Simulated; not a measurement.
# The boron atom (doublet): density functionals in 6-31++G**, part 2 of 2

Gaussian basis; 6-31++G**, all electrons in the functionals, frozen cores in the correlation of double hybrids and RPA. Earlier steps stand in the parts before.

**15. wB97M-V (unrestricted)**

in.yaml

```yaml
crystal:
  periodic: [false, false, false]
  atoms:
    - {symbol: B, position_ang: [0.000000, 0.000000, 0.000000]}
basis:
  gaussian: {orbitals: "6-31++G**"}
magnetization: {spin_polarized: true, initial_magnetization: 1}
hamiltonian: {xc: {name: wB97M-V}}
output: {orbitals: {seedname: orbitals}}
```

Run with:

```bash
> dft run in.yaml --threads 1 --pin off --events-out ev --progress --plain --max-ram 2393MiB
```

The log of the run:

```text
Functional definition: wB97M-V
  name "wB97M-V"
  cite "Mardirossian & Head-Gordon, J. Chem. Phys. 144, 214110 (2016) doi:10.1063/1.4952647"
  cite "Becke, J. Chem. Phys. 107, 8554 (1997) doi:10.1063/1.475007"
  cite "Vydrov & Van Voorhis, J. Chem. Phys. 133, 244103 (2010) doi:10.1063/1.3521275"
  # Of w^i u^j: cxij and so on, Table III.
  parameter omega = 0.3/bohr
  parameter cx = 0.15
  parameter cx01 = 1.007
  parameter cx10 = 0.259
  parameter css00 = 0.443
  parameter css04 = -1.437
  parameter css10 = -4.535
  parameter css20 = -3.390
  parameter css43 = 4.278
  parameter cos00 = 1.000
  parameter cos10 = 1.358
  parameter cos20 = 2.924
  parameter cos21 = -8.812
  parameter cos60 = -1.390
  parameter cos61 = 9.142
  parameter b = 6.0
  parameter c = 0.01
  gx(w, u) = 1 - cx + cx01*u + cx10*w
  gss(w, u) = css00 + css04*u^4 + css10*w + css20*w^2 + css43*w^4*u^3
  gos(w, u) = cos00 + cos10*w + (cos20 + cos21*u)*w^2 + (cos60 + cos61*u)*w^6
  exchange = spin_sum(e_x_unif_sr(omega)*gx(b97_w, b97_u_x)) + cx*exact_x_sr(omega) + exact_x_lr(omega)
  correlation = spin_sum(e_c_pw_mod_same_spin*gss(b97_w, b97_u_same))
      + integral(e_c_pw_mod_opposite_spin*gos(b97_w_opposite, b97_u_opposite)) + vv10(b, c)
155 factors; their error is unknown
36 factors; integrals over basis functions are off by at most 1.6e-4 eV
mean field evaluation 1: about -670.5541 eV, gradient 2.1e0 eV
mean field evaluation 2: about -670.6115 eV, gradient 5.9e-1 eV
mean field evaluation 4: about -670.6214 eV, gradient 1.9e-1 eV
mean field evaluation 8: about -670.6114 eV, gradient 1.0e-3 eV
mean field -670.61141734 eV, -24.6445150305 hartree, gradient 6.5e-5 eV, S^2 0.750526; 0 other end points of the search recorded, 0 dependent functions left out
reference -670.61145551 eV, -24.6445164333 hartree; 3, 2 occupied and 16, 17 virtual orbitals, 155 factors
Total energy: -670.61145551 eV, -24.6445164333 hartree
```

Wall time 0.69 s (1 thread of Intel Xeon Platinum 8259CL at 2.50GHz, shared host).

From the report: ⟨S²⟩ of the determinant 0.751 (pure doublet: 0.75).

**16. HSE06 (unrestricted)**

Edit in.yaml of step 15 so:

```diff
@@ -7,3 +7,2 @@
 magnetization: {spin_polarized: true, initial_magnetization: 1}
-hamiltonian: {xc: {name: wB97M-V}}
-output: {orbitals: {seedname: orbitals}}
+hamiltonian: {xc: {name: HSE06}}
```

Launched as before.

The log of the run:

```text
Functional definition: HSE06
  name "HSE06"
  cite "Heyd, Scuseria & Ernzerhof, J. Chem. Phys. 118, 8207 (2003) doi:10.1063/1.1564060"
  cite "Krukau, Vydrov, Izmaylov & Scuseria, J. Chem. Phys. 125, 224106 (2006) doi:10.1063/1.2404663"
  cite "Heyd & Scuseria, J. Chem. Phys. 120, 7274 (2004) doi:10.1063/1.1668634"
  cite "Ernzerhof & Perdew, J. Chem. Phys. 109, 3313 (1998) doi:10.1063/1.476928"
  cite "Perdew, Burke & Ernzerhof, Phys. Rev. Lett. 77, 3865 (1996) doi:10.1103/PhysRevLett.77.3865"
  parent pbe
  parameter a = 0.25
  parameter omega = 0.11/bohr
  # The whole range is PBE's own exchange, as in plane waves. The composition of these papers is wPBEh.
  exchange = pbe_x - a*pbe_x_sr(omega) + a*exact_x_sr(omega)
  correlation = pbe_c
155 factors; their error is unknown
15 factors; integrals over basis functions are off by at most 1.2e-4 eV
mean field evaluation 1: about -669.6641 eV, gradient 3.2e0 eV
mean field evaluation 2: about -669.7366 eV, gradient 7.4e-1 eV
mean field evaluation 4: about -669.7420 eV, gradient 5.8e-3 eV
mean field evaluation 8: about -669.7323 eV, gradient 5.7e-4 eV
mean field -669.73229206 eV, -24.6122077723 hartree, gradient 7.1e-6 eV, S^2 0.751785; 0 other end points of the search recorded, 0 dependent functions left out
reference -669.73233463 eV, -24.6122093367 hartree; 3, 2 occupied and 16, 17 virtual orbitals, 155 factors
Total energy: -669.73233463 eV, -24.6122093367 hartree
```

It took 0.34 s on 1 thread of Intel Xeon Platinum 8259CL at 2.50GHz, shared host.

From the report: ⟨S²⟩ of the determinant 0.752 (pure doublet: 0.75).

**17. B2PLYP (unrestricted)**

Edit in.yaml of step 16 so:

```diff
@@ -7,2 +7,3 @@
 magnetization: {spin_polarized: true, initial_magnetization: 1}
-hamiltonian: {xc: {name: HSE06}}
+hamiltonian: {xc: {name: B2PLYP}}
+correlation: {electrons: outside_noble_gas}
```

Launched as before.

The log of the run:

```text
Functional definition: B2PLYP
  name "B2PLYP"
  cite "Grimme, J. Chem. Phys. 124, 034108 (2006) doi:10.1063/1.2148954"
  cite "Becke, Phys. Rev. A 38, 3098 (1988) doi:10.1103/PhysRevA.38.3098"
  cite "Lee, Yang & Parr, Phys. Rev. B 37, 785 (1988) doi:10.1103/PhysRevB.37.785"
  parameter a = 0.53
  parameter c = 0.27
  exchange = (1 - a)*b88_x + a*exact_x
  correlation = (1 - c)*lyp_c + c*(mp2_os + mp2_ss)
88 factors; integrals over basis functions are off by at most 2.0e-4 eV
mean field evaluation 1: about -669.6839 eV, gradient 3.2e0 eV
mean field evaluation 2: about -669.6820 eV, gradient 3.2e0 eV
mean field evaluation 4: about -669.8106 eV, gradient 1.1e-1 eV
mean field evaluation 8: about -669.8102 eV, gradient 2.6e-3 eV
mean field -669.81015731 eV, -24.6150692675 hartree, gradient 1.8e-6 eV, S^2 0.752704; 0 other end points of the search recorded, 0 dependent functions left out
1 core orbitals not correlated: weight in the atoms' cores, before any rotation towards them, 1.000 or more for the frozen orbitals, at most 0.000 for the correlated occupied ones
reference -669.81026502 eV, -24.6150732257 hartree; 2, 1 occupied and 16, 17 virtual orbitals, 88 factors
second order -1.31788383 eV of doubles, -0.00000000 eV of singles
Total energy: -670.16609365 eV, -24.6281496868 hartree
```

Wall time 0.3 s (1 thread of Intel Xeon Platinum 8259CL at 2.50GHz, shared host).

From the report: ⟨S²⟩ of the determinant 0.753 (pure doublet: 0.75).

**18. PBE-QIDH (unrestricted)**

Edit in.yaml of step 17 so:

```diff
@@ -7,3 +7,3 @@
 magnetization: {spin_polarized: true, initial_magnetization: 1}
-hamiltonian: {xc: {name: B2PLYP}}
+hamiltonian: {xc: {name: PBE-QIDH}}
 correlation: {electrons: outside_noble_gas}
```

Same command.

The log of the run:

```text
Functional definition: PBE-QIDH
  name "PBE-QIDH"
  cite "Brémond, Sancho-García, Pérez-Jiménez & Adamo, J. Chem. Phys. 141, 031101 (2014) doi:10.1063/1.4890314"
  cite "Perdew, Burke & Ernzerhof, Phys. Rev. Lett. 77, 3865 (1996) doi:10.1103/PhysRevLett.77.3865"
  parameter a = 3^(-1/3)
  parameter c = 1/3
  exchange = (1 - a)*pbe_x + a*exact_x
  correlation = (1 - c)*pbe_c + c*(mp2_os + mp2_ss)
88 factors; integrals over basis functions are off by at most 2.0e-4 eV
mean field evaluation 1: about -668.9626 eV, gradient 3.5e0 eV
mean field evaluation 2: about -668.9615 eV, gradient 3.4e0 eV
mean field evaluation 4: about -669.1571 eV, gradient 1.5e-1 eV
mean field evaluation 8: about -669.1563 eV, gradient 7.8e-3 eV
mean field -669.15631463 eV, -24.5910409921 hartree, gradient 6.0e-7 eV, S^2 0.752764; 0 other end points of the search recorded, 0 dependent functions left out
1 core orbitals not correlated: weight in the atoms' cores, before any rotation towards them, 1.000 or more for the frozen orbitals, at most 0.000 for the correlated occupied ones
reference -669.15632811 eV, -24.5910414875 hartree; 2, 1 occupied and 16, 17 virtual orbitals, 88 factors
second order -1.18775226 eV of doubles, -0.00000000 eV of singles
Total energy: -669.55224552 eV, -24.6055911842 hartree
```

Run time: 0.24 s. Hardware: 1 thread of Intel Xeon Platinum 8259CL at 2.50GHz, shared host.

From the report: ⟨S²⟩ of the determinant 0.753 (pure doublet: 0.75).

**19. RPA-PBE**

in.yaml

```yaml
crystal:
  periodic: [false, false, false]
  atoms:
    - {symbol: B, position_ang: [0.000000, 0.000000, 0.000000]}
basis:
  gaussian: {orbitals: "6-31++G**"}
magnetization: {spin_polarized: true, initial_magnetization: 1}
hamiltonian: {xc: {name: PBE}}
correlation: {method: rpa, electrons: outside_noble_gas}
```

Same command.

The log of the run:

```text
Functional definition: PBE
  name "PBE"
  cite "Perdew, Burke & Ernzerhof, Phys. Rev. Lett. 77, 3865 (1996) doi:10.1103/PhysRevLett.77.3865"
  parent pbe
  parameter kappa = 0.804
  parameter beta = 0.06672455060314922
  exchange = pbe_x(kappa = kappa, mu = beta*pi^2/3)
  correlation = pbe_c(beta = beta)
88 factors; integrals over basis functions are off by at most 2.0e-4 eV
mean field evaluation 1: about -669.4486 eV, gradient 3.8e0 eV
mean field evaluation 2: about -669.4377 eV, gradient 3.8e0 eV
mean field evaluation 4: about -669.5742 eV, gradient 2.2e-1 eV
mean field evaluation 8: about -669.5739 eV, gradient 3.0e-4 eV
mean field evaluation 16: about -669.5954 eV, gradient 5.1e-2 eV
mean field evaluation 32: about -669.5739 eV, gradient 9.7e-7 eV
mean field evaluation 64: about -669.5739 eV, gradient 9.4e-7 eV
mean field -669.57394159 eV, -24.6063884997 hartree, gradient 9.4e-7 eV, S^2 0.751507; 9 other end points of the search recorded, 0 dependent functions left out
1 core orbitals not correlated: weight in the atoms' cores, before any rotation towards them, 1.000 or more for the frozen orbitals, at most 0.000 for the correlated occupied ones
reference -667.31398252 eV, -24.5233365360 hartree; 2, 1 occupied and 16, 17 virtual orbitals, 88 factors
Total energy: -670.25035997 eV, -24.6312464167 hartree
```

It took 0.79 s on 1 thread of Intel Xeon Platinum 8259CL at 2.50GHz, shared host.

From the report: ⟨S²⟩ of the determinant 0.752 (pure doublet: 0.75).

**20. Side by side**

| functional | energy (eV) | ⟨S²⟩ | time |
| --- | --- | --- | --- |
| SPW92 | -662.5607 | 0.751 | 0.21 s |
| PBE | -669.5740 | 0.752 | 0.45 s |
| BLYP | -670.6874 | 0.752 | 0.54 s |
| revPBE | -670.7384 | 0.752 | 0.6 s |
| r2SCAN | -670.2517 | 0.753 | 1.4 s |
| B97M-V | -671.0889 | 0.751 | 1.5 s |
| PBE0 | -669.7855 | 0.752 | 0.21 s |
| B3LYP | -671.0209 | 0.752 | 0.24 s |
| r2SCANh | -670.2750 | 0.753 | 0.64 s |
| r2SCAN0 | -670.3108 | 0.753 | 0.63 s |
| BHLYP | -670.7324 | 0.752 | 0.3 s |
| CAM-B3LYP | -670.3842 | 0.752 | 0.33 s |
| wB97X-V | -670.7428 | 0.752 | 0.66 s |
| wB97M-V | -670.6115 | 0.751 | 0.69 s |
| HSE06 | -669.7323 | 0.752 | 0.34 s |
| B2PLYP | -670.1661 | 0.753 | 0.3 s |
| PBE-QIDH | -669.5522 | 0.753 | 0.24 s |
| RPA-PBE | -670.2504 | 0.752 | 0.79 s |

Orbital levels of the runs that wrote orbitals: PBE HOMO -4.09, LUMO -3.59 eV; PBE0 HOMO -5.28, LUMO -2.42 eV; wB97M-V HOMO -7.07, LUMO -0.48 eV.

**21. Outcome**

This closing draws on all 2 parts.

| quantity | value |
| --- | --- |
| spread of total energies | 8.5 eV |
| quickest, slowest | SPW92 0.21 s, B97M-V 1.5 s |

Total energies of different functionals can't be ranked; only differences within one functional count. These atomic energies are the zero for atomisation energies at the same level.
